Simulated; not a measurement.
# Property card for AlRu

AlRu:
```
CELL_PARAMETERS angstrom
      3.00397     0.00000     0.00000
      0.00000     3.00397     0.00000
      0.00000     0.00000     3.00397
ATOMIC_POSITIONS crystal
  Al 0.00000 0.00000 0.00000
  Ru 0.50000 0.50000 0.50000
```

Space group Pm-3m (No. 221), CsCl type; conventional cell a = 3.0040 Å, b = 3.0040 Å, c = 3.0040 Å, α = 90.00°, β = 90.00°, γ = 90.00°.

Method: PBE (plane waves, PAW). The cell and atoms are relaxed at this level. Other levels are named where they apply.

### Cell and energy

```yaml
volume_per_atom: 13.55 Å³
density: 7.84 g/cm³
Formation energy from the elements (no fitted shifts): -0.64 eV/atom
```

### Electronic structure

```yaml
electronic_character: metallic (no gap)
Density of states at the Fermi level: 0.83 states/eV per atom (mean over ±0.08 eV)
Gap with spin–orbit coupling: none (metallic)
```

### Mechanics

```yaml
Bulk modulus (Birch–Murnaghan fit): 203 GPa
Pressure derivative B′: 4.4
Elastic constants (relaxed ions, GPa): C11 = 316, C12 = 147, C44 = 125
mechanical_stability: stable (all eigenvalues of C positive)
hill_bulk_and_shear_moduli: 203 and 107 GPa
Young's modulus: 273 GPa
Poisson's ratio: 0.28
debye_temperature_from_the_elastic_constants: 514 K
```

### Phonons

```yaml
highest_zone_centre_frequency: 307 cm⁻¹
zone_centre_stability: no imaginary mode at Γ
dynamical_stability_on_the_path: stable (no imaginary branch)
zero_point_energy: 42.5 meV/atom
Vibrational entropy at 300 K: 26.2 J/(K·mol of atoms)
```

### Charges

```yaml
bader_charges: Al +1.91, Ru -1.91 e
```

Measured values beside these (the calculation is for a static lattice, so differences also hold thermal and zero-point effects unless the basis says static lattice):

| quantity | measured | PBE | basis and source |
|---|---|---|---|
| ΔH_f (eV/atom) | -0.64 | -0.64 | room temperature; 298 K; as given in Amanda Wang, Ryan Kingsbury, Matthew McDermott et al., Scientific Reports (2021), doi:10.1038/s41598-021-94550-5 |

Symmetry was held in the PBE relaxation. No spin polarisation was allowed. As this level gives no gap, shear constants depend on the k-mesh and smearing (Fermi–Dirac, 0.1 eV here). As this level gives no gap, phonon frequencies hold no LO–TO term and depend on the k-mesh and smearing (Fermi–Dirac, 0.1 eV here). The references are the lowest solids computed at this level, not always the standard phases. Scalar-relativistic: spin–orbit coupling is off unless named, which matters more the heavier the elements.

Potentials: the later of the program's two PAW sets.
